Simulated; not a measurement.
Rock-salt ScN was calculated with B3LYP (VWN-RPA form) (PAW).

Settings: plane-wave cutoff 460 eV, 10×10×10 k mesh, Fermi–Dirac smearing 0.01 eV, scalar-relativistic PAW data made under PBE.

The cell has the measured lattice: a = 4.501 Å, b = 4.501 Å, c = 4.501 Å, α = 90.00°, β = 90.00°, γ = 90.00°.

**Question.** Predict the band gap, smallest direct gap on the k points sampled and direct gap at Γ.

**Answer.** 
- band gap: 1.36 eV (on the SCF k mesh) (indirect)
- smallest direct gap on the k points sampled: 2.40 eV
- direct gap at Γ: 4.00 eV

Measured, for comparison: band gap 0.9 ± 0.1 eV (temperature not stated, not corrected to a static lattice, indirect Γ-X, our sources range from 0.90 to 1.30; as tabulated in Qteish et al. (2006), arXiv:cond-mat/0611435). Computed (rounded) less measured: band gap not scored (sources differ).

Note: cell and atoms aren't relaxed at this level (pressure 2.9 GPa).

Static lattice: no zero-point or thermal effects.

It cost around 90 core-seconds (rough) of CPU time.
